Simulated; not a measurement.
GaSb:
```xyz
2
Lattice="0.0000 3.0554 3.0554 3.0554 0.0000 3.0554 3.0554 3.0554 0.0000" Properties=species:S:1:pos:R:3 pbc="T T T"
Sb     4.5832     4.5832     4.5832
Ga     0.0000     0.0000     0.0000
```

Relaxed with PBEsol. Special points in fractions of this cell's reciprocal vectors: Γ (0.000, 0.000, 0.000); X (0.500, 0.000, 0.500); U (0.625, 0.250, 0.625); K (0.375, 0.375, 0.750); L (0.500, 0.500, 0.500); W (0.500, 0.250, 0.750).

List the band energies nearest the Fermi level at these points for DFT-PBEsol with PAW potentials.

In eV from the Fermi level; about four levels below and three above (degenerate sets whole), none deeper than 8.9 eV; points with the same levels are listed once.

| k | below | above |
|---|---|---|
| Γ | -0.02 -0.02 -0.02 -0.02 | 2.74 2.74 2.74 |
| X | -6.85 -2.62 -2.62 | 0.82 1.14 8.69 8.69 |
| U | -6.67 -3.68 -2.23 | 1.32 3.81 6.56 |
| L | -6.42 -1.18 -1.18 | 0.33 3.71 3.71 |
| W | -6.71 -3.41 -3.19 | 3.65 4.23 4.36 |

Space group F-43m (zinc blende). The PBEsol relaxation kept the symmetry of its start. The measured gap is 0.84 eV (E0, Γ; static lattice; as given in arXiv:2302.06325), which this level misses. The Fermi level of a semimetal is unsure by some 0.05 eV on such meshes. Scalar-relativistic: spin–orbit coupling is off unless named, which matters more the heavier the elements.

Potentials: the later of the program's two PAW sets.
